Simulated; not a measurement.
According to DFT-r²SCAN with PAW potentials, TaNO in the monoclinic phase (P2_1/c; Ta on 4e, N on 4e, O on 4e) relaxes to a = 4.971 Å, b = 5.035 Å, c = 5.186 Å, β = 99.6°. Against the elements it lies at -2.16 eV/atom, with no fitted shifts.

The Kohn–Sham gap is 2.34 eV (indirect).

Measured, for comparison: gap (eV) 2.50 [optical gap; temperature not stated; as given in Shiyou Chen, Lin-Wang Wang, Applied Physics Letters (2011), arXiv:1110.5603] against 2.34 (no spin–orbit coupling). The calculation is for a static lattice.

The first step of the workflow began from a Materials Project structure, measured or hypothetical; the Crystallography Open Database files this formula in space group No. 14, but the cells were not matched. Its standing as an ambient phase is unchecked. The r²SCAN relaxation kept the symmetry of its start; whether a distortion lowers the energy is not shown. The run is not spin-polarised. The references are the lowest solids computed at this level, not always the standard phases (solids in place of the gases). Spin–orbit coupling is left out wherever it is not named.

Potentials: the later of the program's two PAW sets.
